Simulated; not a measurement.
BaTiO₃, first-principles data

BaTiO3 (cubic perovskite, Pm-3m), a = 3.9941 Å, b = 3.9941 Å, c = 3.9941 Å, α = 90.00°, β = 90.00°, γ = 90.00°.

Space group Pm-3m (No. 221), cubic perovskite; conventional cell a = 3.994 Å, b = 3.994 Å, c = 3.994 Å, α = 90.00°, β = 90.00°, γ = 90.00°.

Method: plane-wave PAW r²SCAN. Structure relaxed to zero pressure with the same functional. Other levels are named where they apply.

### Cell and energy

Volume per atom: 12.74 Å³
Density: 6.08 g/cm³
Formation energy from the elements (no fitted shifts): -3.37 eV/atom

### Electronic structure

- Band gap: 2.17 eV (indirect)
- Valence-band maximum: at R
- Conduction-band minimum: at Γ
- Smallest direct gap on the standard path: 2.28 eV
- Electron effective mass, band 1 of 3 at the edge: 8.1 along [100], 0.97 along [110], 0.75 along [111] (mₑ)
- Electron effective mass, band 2 of 3 at the edge: 0.43 along [100], 0.72 along [110], 0.59 along [111] (mₑ)
- Electron effective mass, band 3 of 3 at the edge: 0.43 along [100], 0.44 along [110], 0.59 along [111] (mₑ)
- Electron effective mass with spin–orbit coupling, band 1 of 2 at the edge: 1.2 along [100], 0.83 along [110], 0.69 along [111] (mₑ)
- Electron effective mass with spin–orbit coupling, band 2 of 2 at the edge: 0.44 along [100], 0.51 along [110], 0.59 along [111] (mₑ)
- HSE06 gap on the r²SCAN cell: 3.21 eV
- Gap with spin–orbit coupling: 2.16 eV

### Mechanics

- Bulk modulus (Birch–Murnaghan fit): 1810 kbar
- Pressure derivative B′: 4.5
- Elastic constants (relaxed ions, GPa): C11 = 315, C12 = 114, C44 = 133
- Mechanical stability: stable (all eigenvalues of C positive)
- Hill bulk and shear moduli: 181 and 119 GPa
- Young's modulus: 293 GPa
- Poisson's ratio: 0.23
- Debye temperature from the elastic constants: 624 K

### Dielectric response

* **Electronic dielectric constant ε∞ (DFPT)**: 6.04
* **Born charges (a third of the trace)**: Ba +2.74, Ti +7.21, O -3.32 e

### Phonons

- Highest zone-centre frequency (without LO–TO term) = 473 cm⁻¹
- Zone-centre stability = unstable, softest mode 227i cm⁻¹
- Dynamical stability on the path = unstable, down to 228i cm⁻¹

### Charges

Bader charges: Ba +1.57, Ti +2.32, O -1.30 e

Measured values beside these (the calculation is for a static lattice, so differences also hold thermal and zero-point effects unless the basis says static lattice):

```tsv
quantity	measured	r²SCAN	basis and source
gap (eV)	3.20	2.17 (2.16 with spin–orbit coupling); HSE06 3.21	temperature not stated; as given in Yu-ichiro Matsushita, Kazuma Nakamura, Atsushi Oshiyama, Physical Review B (2011), arXiv:1104.2769
a (Å)	4.001	3.994	high temperature; as given in Yubo Zhang, Jianwei Sun, John P. Perdew et al., Physical review. B. (2017), arXiv:1702.04817
B₀ (GPa)	162	181	temperature not stated; as given in Yu-ichiro Matsushita, Kazuma Nakamura, Atsushi Oshiyama, Physical Review B (2011), arXiv:1104.2769
ε∞	5.40	6.04	temperature not stated; as given in arXiv:cond-mat/9706294
```

This is a known high-temperature phase of the composition, computed here at zero pressure and temperature. The cell was relaxed with r²SCAN under the symmetry of its start. No spin polarisation was allowed. The references are the lowest solids computed at this level, not always the standard phases (solids in place of the gases). Spin–orbit coupling is left out wherever it is not named.

Potentials: the later of the program's two PAW sets.
